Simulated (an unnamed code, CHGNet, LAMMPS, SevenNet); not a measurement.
**Rock-salt EuO, lattice parameter a**

Reference value: 5.127 Å (measured, 10 K, no zero-point or thermal correction; as tabulated in Steeneken (2012), arXiv:1203.6771).

| level (code) | value (Å) | difference (%) |
|---|---|---|
| ionic model lewis1985a (rigid ions, LAMMPS) | 5.138 | +0.21 |
| CHGNet 0.3.0 (CHGNet) | 5.093 | -0.66 |
| SevenNet-0 (SevenNet) | 5.082 | -0.88 |
| SevenNet-l3i5 (SevenNet) | 5.083 | -0.86 |
| LDA (unnamed code) | 4.906 | -4.31 |
| PBE (unnamed code) | 5.063 | -1.25 |
| PBEsol (unnamed code) | 4.965 | -3.16 |
| PBE-D3(BJ) (unnamed code) | 5.012 | -2.24 |
| PBE-D4 (unnamed code) | 5.017 | -2.15 |
| rVV10 (unnamed code) | 5.066 | -1.19 |
| HSE06 (unnamed code) | 5.124 | -0.06 |
| PBE0 (unnamed code) | 5.125 | -0.04 |

Leaving aside ionic model lewis1985a, which can be fitted to such values or carry a doubt: Nearest, and too close to rank with a margin of 0.33 % (twice that across the reference) picked here for doubts on the reference and the settings, and for temperature and zero-point motion: PBE0 (-0.04 %), HSE06 (-0.06 %). Farthest off: LDA (-4.31 %). Within 0.5 %: HSE06, PBE0. Behind a very large miss there can be another phase or state, or a fault of the measured value (LDA).

The reference has no zero-point or thermal correction, while the calculations are for a static lattice, so the differences are not the levels' errors alone. A static lattice is as a rule a little smaller than the measured one. Spin-polarised runs: LDA (parallel moments), PBE (parallel moments), PBEsol (parallel moments), PBE-D3(BJ) (parallel moments), PBE-D4 (parallel moments), rVV10 (parallel moments), HSE06 (parallel moments), PBE0 (parallel moments). LDA, PBE, PBEsol, PBE-D3(BJ), PBE-D4, rVV10: the 4f shell is treated without U or exact exchange, so its levels and filling can be wrong. HSE06, PBE0: the state of the 4f shell is in doubt. Cutoffs and k meshes differ between the levels. The unnamed code's density-functional and Hartree–Fock values are scalar-relativistic unless marked +SOC, with PAW data made under PBE.

Empirical potentials (ionic model lewis1985a) are fitted to chosen data, which need not cover the solid at hand: agreement can be built in, and what lay outside the fit can be far off. Machine-learned potentials (CHGNet 0.3.0, SevenNet-0, SevenNet-l3i5) are trained on DFT data, which may include these solids.

Differences are worked out from the printed values.

The unnamed code is a quantum-chemistry and plane-wave program.
